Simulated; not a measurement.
# CHAlO (triplet): one geometry, many settings at a displaced geometry (v2)

Aim: run CHAlO (triplet) at one geometry under a spread of methods and options, and see what each costs and gives.

Method: the settings change from run to run; program: unnamed code, Gaussian basis.

22 further runs of the same task are left out: 4 that didn't finish, 18 set aside as unsound or not needed.

## (1) The geometry

The geometry is a PBE0/def2-TZVP stationary point (not a proven minimum) with its atoms shifted at random (size 0.100 Å).

4 atoms, charge 0, spin multiplicity 3.

Atoms are counted from 1 here; the program's logs count them from 0.

Bond lengths: Al1–C2 1.922 Å, Al1–H4 1.525 Å, C2–O3 1.162 Å. Angles: C2–Al1–H4 115.8°, Al1–C2–O3 166.8°.

## (2) BCCD/6-31G*

Contents of in.yaml:

```yaml
crystal:
  periodic: [false, false, false]
  atoms:
    - {symbol: Al, position_ang: [0.060669, -0.099643, 1.268646]}
    - {symbol: C, position_ang: [-0.104205, 0.098540, -0.635959]}
    - {symbol: O, position_ang: [-0.027585, 0.018708, -1.792663]}
    - {symbol: H, position_ang: [0.055524, 1.196183, 2.073367]}
basis:
  gaussian: {orbitals: "6-31G*"}
magnetization: {spin_polarized: true, initial_magnetization: 2}
hamiltonian: {xc: {name: r2SCAN}}
correlation: {method: bccd, electrons: outside_noble_gas}
output: {forces: true}
```

Command:

```console
$ dft run in.yaml --threads 1 --pin off --events-out ev --progress --plain --max-ram 2393MiB
```

The log of the run, cut to the lines that bear on the results:

```text
Functional definition: r2SCAN
  name "r2SCAN"
  cite "Furness, Kaplan, Ning, Perdew & Sun, J. Phys. Chem. Lett. 11, 8208 (2020) doi:10.1021/acs.jpclett.0c02405"
  cite "Furness, Kaplan, Ning, Perdew & Sun, J. Phys. Chem. Lett. 11, 9248 (2020) doi:10.1021/acs.jpclett.0c03077"
  parent r2scan
[...]
469 factors; integrals over basis functions are off by at most 5.8e-4 eV
[...]
mean field -9692.11917533 eV, -356.1788101389 hartree, gradient 4.2e-6 eV, S^2 2.004715; 2 other end points of the search recorded, 0 dependent functions left out
7 core orbitals not correlated: weight in the atoms' cores, before any rotation towards them, 1.000 or more for the frozen orbitals, at most 0.000 for the correlated occupied ones
reference -9663.55781219 eV, -355.1291994031 hartree; 8, 6 occupied and 36, 38 virtual orbitals, 469 factors
second order -9.68998026 eV of doubles, -0.40903061 eV of singles
cycle   1  -9.28322736 eV  change    8.0e-1 eV  update   1.3e-1
[...]
cycle  17  -9.88422594 eV  change   -2.4e-6 eV  update   2.4e-6
[...]
Total energy: -9673.44203813 eV, -355.4924380068 hartree
Atom 0 at     0.060669    -0.099643     1.268646 Å, force    -0.048725    -0.977407    -0.069588 eV/Å
Atom 1 at    -0.104205     0.098540    -0.635959 Å, force     0.296399    -0.040895    -0.551758 eV/Å
Atom 2 at    -0.027585     0.018708    -1.792663 Å, force    -0.217582     0.090344     0.125473 eV/Å
Atom 3 at     0.055524     1.196183     2.073367 Å, force    -0.030092     0.927959     0.495874 eV/Å
Dipole moment:     0.006308    -0.034726     0.045119 e Å
```

Wall time 15 s (1 thread of Arm Neoverse V1, shared host); peak memory 0.25 GiB.

From the report: ⟨S²⟩ of the determinant 2.005 (pure triplet: 2.00); correlation -9.8842 eV; largest double amplitude 0.06.

## (3) HF/cc-pVDZ

Contents of in.yaml:

```yaml
crystal:
  periodic: [false, false, false]
  atoms:
    - {symbol: Al, position_ang: [0.060669, -0.099643, 1.268646]}
    - {symbol: C, position_ang: [-0.104205, 0.098540, -0.635959]}
    - {symbol: O, position_ang: [-0.027585, 0.018708, -1.792663]}
    - {symbol: H, position_ang: [0.055524, 1.196183, 2.073367]}
basis:
  gaussian: {orbitals: cc-pVDZ}
magnetization: {spin_polarized: false, initial_magnetization: 2}
hamiltonian: {xc: hf}
output: {forces: true, orbitals: {seedname: orbitals}}
```

Launched as before.

The log of the run, cut to the lines that bear on the results:

```text
Functional definition: HF
  name "HF"
  cite "Fock, Z. Phys. 61, 126 (1930) doi:10.1007/BF01340294"
  parent pbe
[...]
486 factors; integrals over basis functions are off by at most 1.3e-3 eV
[...]
mean field -9664.76987591 eV, -355.1737419235 hartree, gradient 2.2e-5 eV, S^2 2.000000; 0 other end points of the search recorded, 0 dependent functions left out
[...]
reference -9664.76987591 eV, -355.1737419235 hartree; 15, 13 occupied and 36, 38 virtual orbitals, 486 factors
Total energy: -9664.76987591 eV, -355.1737419235 hartree
Atom 0 at     0.060669    -0.099643     1.268646 Å, force    -0.061587    -0.793161     0.342406 eV/Å
Atom 1 at    -0.104205     0.098540    -0.635959 Å, force     0.597378    -0.378456    -4.334273 eV/Å
Atom 2 at    -0.027585     0.018708    -1.792663 Å, force    -0.507970     0.410881     3.599766 eV/Å
Atom 3 at     0.055524     1.196183     2.073367 Å, force    -0.027820     0.760735     0.392102 eV/Å
Dipole moment:     0.009162    -0.062422     0.200778 e Å
```

Wall time 0.73 s (1 thread of Arm Neoverse V1, shared host).

## (4) MP2 on ROHF/STO-3G

in.yaml: that of step 3 with these lines changed.

```diff
@@ -8,5 +8,4 @@
 basis:
-  gaussian: {orbitals: cc-pVDZ}
+  gaussian: {orbitals: STO-3G}
 magnetization: {spin_polarized: false, initial_magnetization: 2}
-hamiltonian: {xc: hf}
-output: {forces: true, orbitals: {seedname: orbitals}}
+correlation: {method: mp2, electrons: all}
```

Launched as before.

The log of the run:

```text
Functional definition: HF
  name "HF"
  cite "Fock, Z. Phys. 61, 126 (1930) doi:10.1007/BF01340294"
  parent pbe
  exchange = exact_x
  correlation = 0
246 factors; integrals over basis functions are off by at most 3.7e-5 eV
mean field evaluation 1: about -9540.7102 eV, gradient 2.2e1 eV
mean field evaluation 2: about -9540.7666 eV, gradient 2.2e1 eV
mean field evaluation 4: about -9543.3969 eV, gradient 2.2e0 eV
mean field evaluation 8: about -9543.5025 eV, gradient 8.4e-2 eV
mean field evaluation 16: about -9543.0547 eV, gradient 2.1e0 eV
mean field -9543.50232599 eV, -350.7172416619 hartree, gradient 2.6e-6 eV, S^2 2.000000; 3 other end points of the search recorded, 0 dependent functions left out
mean field evaluation 32: about -9543.5086 eV, gradient 9.8e-1 eV
mean field evaluation 64: about -9543.5378 eV, gradient 5.8e-1 eV
reference -9543.50232599 eV, -350.7172416619 hartree; 15, 13 occupied and 5, 7 virtual orbitals, 246 factors
second order -3.71480642 eV of doubles, -0.02270444 eV of singles
Total energy: -9547.23983685 eV, -350.8545926526 hartree
```

It took 0.27 s on 1 thread of Arm Neoverse V1, shared host.

## (5) BCCD(T) on ROHF/cc-pVDZ

in.yaml: that of step 4 with these lines changed.

```diff
@@ -8,4 +8,6 @@
 basis:
-  gaussian: {orbitals: STO-3G}
+  gaussian: {orbitals: cc-pVDZ}
 magnetization: {spin_polarized: false, initial_magnetization: 2}
-correlation: {method: mp2, electrons: all}
+correlation: {method: bccd_t, electrons: outside_noble_gas}
+accuracy: high
+output: {forces: true}
```

Launched as before.

The log of the run, cut to the lines that bear on the results:

```text
Functional definition: HF
  name "HF"
  cite "Fock, Z. Phys. 61, 126 (1930) doi:10.1007/BF01340294"
  parent pbe
[...]
1038 factors; integrals over basis functions are off by at most 3.6e-9 eV
[...]
mean field -9664.76997445 eV, -355.1737455445 hartree, gradient 4.0e-8 eV, S^2 2.000000; 5 other end points of the search recorded, 0 dependent functions left out
[...]
determinant -9664.76997445 eV, -355.1737455445 hartree, with singles and doubles -9674.62429757 eV, -355.5358852397 hartree
determinant -9663.51622599 eV, -355.1276711385 hartree, with singles and doubles -9673.13009924 eV, -355.4809744642 hartree
7 core orbitals not correlated: weight in the atoms' cores, before any rotation towards them, 1.000 or more for the frozen orbitals, at most 0.000 for the correlated occupied ones
reference -9664.76997445 eV, -355.1737455445 hartree; 8, 6 occupied and 36, 38 virtual orbitals, 1038 factors
second order -9.36057581 eV of doubles, -0.04094952 eV of singles
cycle   1  -9.80901042 eV  change    4.5e-2 eV  update   2.3e-2
[...]
cycle  27  -9.81566810 eV  change   3.3e-10 eV  update   1.7e-9
perturbative correction -0.42850399 eV, -0.0157472314 hartree
[...]
Total energy: -9675.01414654 eV, -355.5502119252 hartree
Atom 0 at     0.060669    -0.099643     1.268646 Å, force    -0.032829    -0.867084     0.347293 eV/Å
Atom 1 at    -0.104205     0.098540    -0.635959 Å, force     0.283899     0.026877    -0.417148 eV/Å
Atom 2 at    -0.027585     0.018708    -1.792663 Å, force    -0.218144     0.041708    -0.387140 eV/Å
Atom 3 at     0.055524     1.196183     2.073367 Å, force    -0.032926     0.798499     0.456996 eV/Å
Dipole moment:     0.005167    -0.056701    -0.001997 e Å
```

It took 28 s on 1 thread of Arm Neoverse V1, shared host; peak memory 0.42 GiB.

From the report: correlation -10.2442 eV; largest double amplitude 0.06.

## (6) The runs in one table

Where basis and cores are those of an earlier UCCSDT(Q)/cc-pVDZ run (-9675.0830 eV), and the state is the same kind, the miss against it is given.

```tsv
level	correlated	functions	energy (eV)	from UCCSDT(Q) (meV)	time
BCCD/6-31G* (on r2SCAN orbitals)	outside noble gas	51	-9673.4420		15 s
HF/cc-pVDZ		51	-9664.7699	10313.1	0.73 s
MP2 on ROHF/STO-3G	all	20	-9547.2398		0.27 s
BCCD(T) on ROHF/cc-pVDZ	outside noble gas	51	-9675.0141	68.8	28 s
```

## (7) Results

| quantity | value |
| --- | --- |
| runs | 4 |
| quickest | MP2 on ROHF/STO-3G, 0.27 s |
| slowest | BCCD(T) on ROHF/cc-pVDZ, 28 s |

In words: Total energies in different bases, with other cores or another treatment of relativity can't be set against each other. BCCD(T) on ROHF/cc-pVDZ took 104 times as long as MP2 on ROHF/STO-3G; the jobs differ in more than the method. Hartree-Fock, CASSCF and CASCI lack dynamic correlation by design.
